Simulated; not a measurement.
Rock-salt BaSe, treated with rVV10 (PAW).

Run with plane-wave cutoff 520 eV, 10×10×10 k mesh, Fermi–Dirac smearing 0.01 eV, scalar-relativistic PAW data made under PBE.

Properties against volume:

| V (Å³/atom) | P (GPa) | direct gap at Γ (eV) | smallest gap on the k mesh (eV) |
|---|---|---|---|
| 34.580 | 2.76 | 3.099 | 1.774 |
| 35.316 | 1.74 | 2.998 | 1.807 |
| 36.051 | 0.82 | 2.902 | 1.838 |
| 36.787 | 0.00 | 2.810 | 1.866 |
| 37.523 | -0.74 | 2.722 | 1.891 |
| 38.258 | -1.40 | 2.638 | 1.915 |
| 38.994 | -1.99 | 2.558 | 1.936 |

The fundamental gap (1.87 eV at the equilibrium volume, with added k points) lies elsewhere than Γ–Γ.

Measured, for comparison: band gap 3.42 eV (2 K, zero-point motion not removed, indirect Γ–X, single crystal, as cited; as tabulated in Sobolev et al. (2017), doi:10.1007/s10812-017-0427-1).

Spin–orbit coupling is not included.
